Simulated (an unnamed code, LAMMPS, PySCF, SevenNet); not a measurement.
# Lattice parameter a of zinc-blende InP: levels of theory against measurement

Reference value: 5.858 Å (measured, static lattice: zero-point anharmonic expansion removed; as tabulated in Mejia-Rodriguez and Trickey (2018), arXiv:1807.09216).

```tsv
level (code)	value (Å)
Vashishta InP.vashishta (LAMMPS)	5.868
SevenNet-l3i5	5.955
PBE (unnamed code)	5.959
PBE-D3(BJ) (unnamed code)	(withheld)
MP2 (PySCF)	5.966 ± 0.02
```

Task: Some entries are withheld; supply them.

Result: 
- PBE-D3(BJ) (unnamed code), value (Å): 5.894

Errors against the reference: Vashishta InP.vashishta +0.17 %, SevenNet-l3i5 +1.66 %, PBE +1.72 %, PBE-D3(BJ) +0.61 %, MP2 +1.84 %.

Leaving aside Vashishta InP.vashishta (such potentials are often fitted to it): Of the ranked levels PBE-D3(BJ) (+0.61 %) comes nearest. MP2 (+1.84 %), PBE (+1.72 %) and SevenNet-l3i5 (+1.66 %) lie farther off, and the bar of MP2 is too wide to rank these three. The MP2 run leaves the In 4d shell out of the correlation. Of the ranked levels only PBE-D3(BJ) lands within 1 %. All 4 levels lie above the reference.

A ± on a computed value is a rough bar: the spread of its extrapolation, a floor set from checks against published values, or a statistical error. Cutoffs and k meshes differ between the levels. The unnamed code's density-functional and Hartree–Fock values are scalar-relativistic unless marked +SOC, with PAW data made under PBE.

Empirical potentials (Vashishta InP.vashishta) are fitted to chosen data: where that held the value shown, agreement is built in, and what lay outside the fit can be far off. Machine-learned potentials (SevenNet-l3i5) are trained on DFT data: a solid inside that data is no test of them.

Differences are worked out from the printed values.
